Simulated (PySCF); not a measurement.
# Lithium diatomic (Li₂): geometry, NMR shifts, spin-spin couplings, electronic excitations and core binding energies

What NMR shifts, spin-spin couplings, electronic excitations and core binding energies should Lithium diatomic (Li₂) (`[Li][Li]`) show?

Computed with PySCF 2.14.0, with density-fitted response routines of our own, on a single molecule in the gas phase. Atoms are numbered from 0 throughout.

**The experiment to reproduce.**

NIST CCCBDB Release 22 (SRD 101), experimental dipoles reports, for the gas: dipole moment 0 D.

Huber, Herzberg, Constants of Diatomic Molecules, NIST Chemistry WebBook reports, for the gas: excitation to A 1Sigmau+ 1.7443 eV; excitation to B 1Piu 2.5337 eV; excitation to C 1Piu 3.7878 eV.

How close the calculation comes is told below.

## 1. The starting structure

2 atoms, charge 0, multiplicity 1; geometry from: GFN2-xTB.

Bonds of the start (Å): Li0–Li1 2.31.

## 2. Geometry optimisation at PBE0-D3(BJ)/def2-SVP

The job: settings as JSON, then the geometry in Å.

```
{"job": {"xc": "PBE0", "basis": "def2-SVP", "d3": "d3bj", "grid": 1, "kind": "geom"}, "charge": 0, "multiplicity": 1}
Li     1.156320    -0.005070    -0.006540
Li    -1.150800     0.007610    -0.021760
```

Output:

```text
step   0  E = -14.94230535  max force = 0.021265
step   1  E = -14.94810939  max force = 0.010116
step   2  E = -14.95029391  max force = 0.003023
step   3  E = -14.95056263  max force = 0.000724
step   4  E = -14.95058096  max force = 0.000084
step   5  E = -14.95058120  max force = 0.000002
optimisation converged
```

Wall time 0.7 s (1 thread, shared host).

Step by step:

| step | energy from step 0 (eV) | largest force component (eV/Å) |
| --- | --- | --- |
| 0 | 0.0000 | 1.0935 |
| 1 | -0.1579 | 0.5202 |
| 2 | -0.2174 | 0.1554 |
| 3 | -0.2247 | 0.0372 |
| 4 | -0.2252 | 0.0043 |
| 5 | -0.2252 | 0.0001 |

The bond:

| bond | before (Å) | after (Å) | change (Å) |
| --- | --- | --- | --- |
| Li0–Li1 | 2.307 | 2.794 | +0.486 |

The next job starts from the end point, and lists it.

| at the end point | value |
| --- | --- |
| point group (found at 0.08 Å tolerance) | D∞h |
| rotational constants (GHz, main isotopes) | 18.460, 18.460 |
| dipole moment (D) | 0.00 |

## 3. Shielding tensors: PBE0/pcSseg-1

The job: settings as JSON, then the geometry in Å.

```
{"job": {"kind": "nmr", "xc": "PBE0", "basis": "pcSseg-1"}, "charge": 0, "multiplicity": 1}
Li     1.399487    -0.006508    -0.004814
Li    -1.393967     0.009048    -0.023486
```

With the program's defaults for keys left out, this is: GIAO PBE0/pcSseg-1 NMR shielding, non-relativistic, gas phase.

Output:

```text
coarse grid: 2152 points
cycle   1  E = -14.9605963121  dE = -3.539e-02  |g| = 5.846e-02  |ddm| = 6.897e-01
cycle   2  E = -14.9619762833  dE = -1.380e-03  |g| = 1.450e-02  |ddm| = 1.753e-01
cycle   3  E = -14.9620941057  dE = -1.178e-04  |g| = 7.407e-04  |ddm| = 3.349e-02
cycle   4  E = -14.9620944726  dE = -3.669e-07  |g| = 5.296e-05  |ddm| = 3.366e-03
final grid: 21696 points
cycle   5  E = -14.9562568172  dE = -2.853e-06  |g| = 5.269e-04  |ddm| = 4.545e-03
cycle   6  E = -14.9562569187  dE = -1.015e-07  |g| = 9.198e-05  |ddm| = 1.648e-03
cycle   7  E = -14.9562569250  dE = -6.366e-09  |g| = 1.800e-05  |ddm| = 1.910e-04
cycle   8  E = -14.9562569253  dE = -2.096e-10  |g| = 6.615e-07  |ddm| = 8.162e-05
converged SCF energy = -14.9562569253

GIAO shielding tensors (ppm)
atom      isotropic    diamagn.    paramagn.     s11        s22        s33       span
  0 Li      98.562     102.479      -3.916     95.961     95.961    103.764      7.803
  1 Li      98.562     102.479      -3.916     95.961     95.961    103.764      7.803
```

It took 0.4 s on 1 thread, shared host.

No reference compound was run at this level, so shieldings alone are listed. Atoms listed in one row are averaged.

| atoms | environment | σ (ppm) |
| --- | --- | --- |
| Li0, Li1 | lithium bonded to Li | 98.6 |

The run also stored atomic charges by several schemes (e):

| atoms | Mulliken | IAO | Hirshfeld | ESP fit |
| --- | --- | --- | --- | --- |
| Li0, Li1 | 0.00 | 0.00 | 0.00 | 0.00 |

Mayer bond orders: Li0–Li1 1.00.

## 4. Indirect couplings: B3LYP/pcJ-1

The job: settings as JSON, then the geometry in Å.

```
{"job": {"kind": "j", "xc": "B3LYP", "basis": "pcJ-1"}, "charge": 0, "multiplicity": 1}
Li     1.399487    -0.006508    -0.004814
Li    -1.393967     0.009048    -0.023486
```

With the program's defaults for keys left out, this is: B3LYP/pcJ-1 indirect spin-spin coupling, non-relativistic, gas phase.

Output:

```text
coarse grid: 2152 points
cycle   1  E = -15.0184506510  dE = -3.607e-02  |g| = 5.682e-02  |ddm| = 7.673e-01
cycle   2  E = -15.0203996197  dE = -1.949e-03  |g| = 1.981e-02  |ddm| = 2.598e-01
cycle   3  E = -15.0207897511  dE = -3.901e-04  |g| = 1.500e-03  |ddm| = 7.706e-02
cycle   4  E = -15.0207909377  dE = -1.187e-06  |g| = 1.787e-04  |ddm| = 4.062e-03
final grid: 21696 points
cycle   5  E = -15.0138600884  dE = -2.187e-05  |g| = 1.498e-03  |ddm| = 4.796e-03
cycle   6  E = -15.0138604540  dE = -3.656e-07  |g| = 3.576e-04  |ddm| = 2.910e-03
cycle   7  E = -15.0138604920  dE = -3.804e-08  |g| = 3.155e-05  |ddm| = 7.217e-04
cycle   8  E = -15.0138604928  dE = -7.755e-10  |g| = 4.783e-06  |ddm| = 1.486e-04
converged SCF energy = -15.0138604928

Indirect spin-spin couplings (Hz)
  i      j    bonds     total        FC       PSO       DSO        SD
  0 Li   1 Li   1    303.789   303.767     0.005    -0.000     0.018
```

It took 0.3 s on 1 thread, shared host.

A normal end doesn't make this result sound: the reference is near a triplet instability, so Fermi-contact and spin-dipole terms are unreliable. Its HOMO lies at -3.62 eV, against -3.73 eV in step 3 (PBE0/pcSseg-1), a different level, so the two don't compare directly.

## 5. Ultraviolet spectrum: CAM-B3LYP/def2-SVPD

The job: settings as JSON, then the geometry in Å.

```
{"job": {"kind": "uv", "xc": "CAM-B3LYP", "basis": "def2-SVPD", "ip": true}, "charge": 0, "multiplicity": 1}
Li     1.399487    -0.006508    -0.004814
Li    -1.393967     0.009048    -0.023486
```

Level: TDDFT CAM-B3LYP/def2-SVPD, vertical, gas phase, core orbitals frozen in the response.

Output:

```text
coarse grid: 2152 points
cycle   1  E = -14.9666336777  dE = -5.628e-02  |g| = 3.386e-02  |ddm| = 9.387e-01
cycle   2  E = -14.9670981877  dE = -4.645e-04  |g| = 4.983e-03  |ddm| = 8.983e-02
cycle   3  E = -14.9671486028  dE = -5.042e-05  |g| = 1.383e-03  |ddm| = 3.572e-02
cycle   4  E = -14.9671544051  dE = -5.802e-06  |g| = 1.206e-04  |ddm| = 1.850e-02
final grid: 21696 points
cycle   5  E = -14.9603017999  dE = -1.238e-06  |g| = 1.816e-04  |ddm| = 4.757e-03
cycle   6  E = -14.9603018259  dE = -2.596e-08  |g| = 3.336e-05  |ddm| = 6.484e-04
cycle   7  E = -14.9603018277  dE = -1.805e-09  |g| = 5.143e-06  |ddm| = 2.292e-04
cycle   8  E = -14.9603018278  dE = -9.732e-11  |g| = 9.515e-07  |ddm| = 6.385e-05
converged SCF energy = -14.9603018278

Static polarisability (au): isotropic 200.140, principal 170.299 170.299 259.822

Singlet excitations
state   eV       nm        f      main configurations
  1   1.9803    626.1   0.44919   H->L 1.00
  2   2.5590    484.5   0.49778   H->L+1 1.00
  3   2.5590    484.5   0.49778   H->L+2 1.00
  4   2.7738    447.0   0.00000   H->L+3 0.93
  5   3.3130    374.2   0.00000   H->L+5 0.70, H->L+4 0.28
  6   3.3130    374.2   0.00000   H->L+4 0.70, H->L+5 0.28
  7   4.2258    293.4   0.00000   H->L+6 0.91
  8   4.4267    280.1   0.00015   H->L+7 0.99
  9   5.0308    246.5   0.00872   H->L+8 1.00
 10   5.1021    243.0   0.00000   H->L+9 0.97

Triplet excitations (Tamm-Dancoff, eV): 1.0943 1.3764 1.3764 1.9020
Vertical ionisation energy (delta-SCF) = 5.2268 eV
Vertical electron affinity (delta-SCF) = 0.2956 eV
```

Run time: 1 s. Hardware: 1 thread, shared host.

Frontier orbitals and where they lie:

| orbital | eV | atoms |
| --- | --- | --- |
| HOMO−2 | -56.33 | Li1 50 %, Li0 50 % |
| HOMO−1 | -56.32 | Li0 50 %, Li1 50 % |
| HOMO | -4.52 | Li1 50 %, Li0 50 % |
| LUMO | -0.67 | Li1 50 %, Li0 50 % |
| LUMO+1 | -0.03 | Li1 50 %, Li0 50 % |
| LUMO+2 | -0.03 | Li1 50 %, Li0 50 % |

With each of the 10 states as a Gaussian band of 0.4 eV half-width at 1/e, the curve within the window shown has maxima at 493 nm (ε 43,000) L/(mol cm). Beyond the last state computed it falls off for lack of states. The curve at chosen wavelengths:

nm, ε (L/mol/cm) and a bar:
```
      230        149 
      257        279 
      283         33 
      310          3 
      337         15 
      364        433 
      390       3536 ##
      417      13581 ##########
      444      28703 ####################
      470      39854 ############################
      497      42783 ##############################
      524      39214 ###########################
      551      33840 ########################
      577      29385 #####################
      604      25782 ##################
      631      22656 ################
      658      19568 ##############
      684      16553 ############
      711      13509 #########
      738      10721 ########
      764       8392 ######
      791       6386 ####
      818       4789 ###
      845       3553 ##
      871       2647 ##
      898       1940 #
```

Further results of this job:

| property | computed | measured |
| --- | --- | --- |
| dipole moment (D) | 0.00 | 0.00 |
| polarisability (Å³) | 29.66 | – |
| HOMO–LUMO gap (eV) | 3.85 | – |
| −ε(HOMO) (eV) | 4.52 | – |

Measured: gas; NIST CCCBDB Release 22 (SRD 101), experimental dipoles.

Measured excitation energies, for comparison:

| state | eV | kind |
| --- | --- | --- |
| A 1Sigmau+ | 1.74 | Te (adiabatic, minimum to minimum, no zero-point energy) |
| B 1Piu | 2.53 | Te (adiabatic, minimum to minimum, no zero-point energy) |
| C 1Piu | 3.79 | Te (adiabatic, minimum to minimum, no zero-point energy) |

Sources: gas; Huber, Herzberg, Constants of Diatomic Molecules, NIST Chemistry WebBook.

## 6. NMR shieldings: B3LYP/pcSseg-2

The job: settings as JSON, then the geometry in Å.

```
{"job": {"kind": "nmr", "xc": "B3LYP", "basis": "pcSseg-2", "pop": false}, "charge": 0, "multiplicity": 1}
Li     1.399487    -0.006508    -0.004814
Li    -1.393967     0.009048    -0.023486
```

Level: GIAO B3LYP/pcSseg-2 NMR shielding, non-relativistic, gas phase.

Output:

```text
coarse grid: 2152 points
cycle   1  E = -15.0157789328  dE = -3.211e-02  |g| = 6.614e-02  |ddm| = 8.333e-01
cycle   2  E = -15.0178479415  dE = -2.069e-03  |g| = 2.699e-02  |ddm| = 2.389e-01
cycle   3  E = -15.0183867118  dE = -5.388e-04  |g| = 1.306e-03  |ddm| = 7.652e-02
cycle   4  E = -15.0183874766  dE = -7.648e-07  |g| = 1.992e-04  |ddm| = 5.138e-03
final grid: 21696 points
cycle   5  E = -15.0177131049  dE = -7.542e-06  |g| = 7.995e-04  |ddm| = 1.151e-02
cycle   6  E = -15.0177134190  dE = -3.141e-07  |g| = 2.720e-04  |ddm| = 3.092e-03
cycle   7  E = -15.0177134784  dE = -5.946e-08  |g| = 3.823e-05  |ddm| = 8.057e-04
cycle   8  E = -15.0177134793  dE = -8.847e-10  |g| = 2.815e-06  |ddm| = 1.302e-04
converged SCF energy = -15.0177134793

GIAO shielding tensors (ppm)
atom      isotropic    diamagn.    paramagn.     s11        s22        s33       span
  0 Li      98.250     102.340      -4.090     95.607     95.607    103.537      7.930
  1 Li      98.250     102.340      -4.090     95.607     95.607    103.537      7.930
```

Wall time 0.3 s (1 thread, shared host).

In short: σ Li0 98.3 ppm (means over like atoms).

(Continued in part 2 of 2.)
